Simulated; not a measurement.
## Data sheet: TiNi3 (DFT)

TiNi₃:
```
CELL_PARAMETERS angstrom
      5.05229     0.00000     0.00000
     -2.52615     4.37541     0.00000
      0.00000     0.00000     8.23921
ATOMIC_POSITIONS crystal
  Ti 0.66667 0.33333 0.75000
  Ti 0.33333 0.66667 0.25000
  Ti 0.00000 0.00000 0.50000
  Ti 0.00000 0.00000 0.00000
  Ni 0.50000 0.50000 0.00000
  Ni 0.00000 0.50000 0.50000
  Ni 0.50000 0.00000 0.00000
  Ni 0.50000 0.50000 0.50000
  Ni 0.00000 0.50000 0.00000
  Ni 0.50000 0.00000 0.50000
  Ni 0.82780 0.65561 0.25000
  Ni 0.17220 0.34439 0.75000
  Ni 0.17220 0.82780 0.75000
  Ni 0.82780 0.17220 0.25000
  Ni 0.34439 0.17220 0.25000
  Ni 0.65561 0.82780 0.75000
```

Space group P6_3/mmc (No. 194); conventional cell a = b = 5.0523 Å, c = 8.2392 Å, α = β = 90.00°, γ = 120.00°.

Method: r²SCAN in a plane-wave PAW code. Structure relaxed to zero pressure with the same functional. Other levels are named where they apply.

**Cell and energy**

```json
{
 "volume_per_atom": "11.38 Å³",
 "density": "8.17 g/cm³",
 "Formation energy from the elements (no fitted shifts)": "-0.47 eV/atom"
}
```

**Electronic structure**

```json
{
  "electronic_character": "metallic (no gap)",
  "Density of states at the Fermi level": "0.17 states/eV per atom (mean over ±0.08 eV)"
}
```

**Mechanics**

```json
{
  "Bulk modulus (Birch–Murnaghan fit)": "213 GPa",
  "Pressure derivative B′": "4.5",
  "Elastic constants (relaxed ions, GPa)": "C11 = 367, C12 = 147, C13 = 123, C33 = 398, C44 = 91.5",
  "mechanical_stability": "stable (all eigenvalues of C positive)",
  "hill_bulk_and_shear_moduli": "213 and 107 GPa",
  "Young's modulus": "274 GPa",
  "Poisson's ratio": "0.29",
  "debye_temperature_from_the_elastic_constants": "533 K"
}
```

**Charges**

```json
{
 "bader_charges": "Ti +1.46 to +1.48, Ni -0.50 to -0.48 e"
}
```

Measured values beside these (the calculation is for a static lattice, so differences also hold thermal and zero-point effects unless the basis says static lattice):

| quantity | measured | r²SCAN | basis and source |
|---|---|---|---|
| ΔH_f (eV/atom) | -0.44 | -0.47 | room temperature; 298 K; as given in Amanda Wang, Ryan Kingsbury, Matthew McDermott et al., Scientific Reports (2021), doi:10.1038/s41598-021-94550-5 |

The workflow started from a Materials Project entry (that database holds measured and hypothetical structures alike); the Crystallography Open Database files this formula in space group No. 194, but the cells were not matched. Whether it is the stable phase at ambient conditions was not checked. Symmetry was held in the r²SCAN relaxation; whether a distortion lowers the energy is not shown. The run is not spin-polarised. As this level gives no gap, shear constants depend on the k-mesh and smearing (Fermi–Dirac, 0.1 eV here). Axis ratios of metals converge slowly with the k-mesh, so a and c are less sure than the volume. The references are the lowest solids computed at this level, not always the standard phases.

Potentials: the later of the program's two PAW sets.
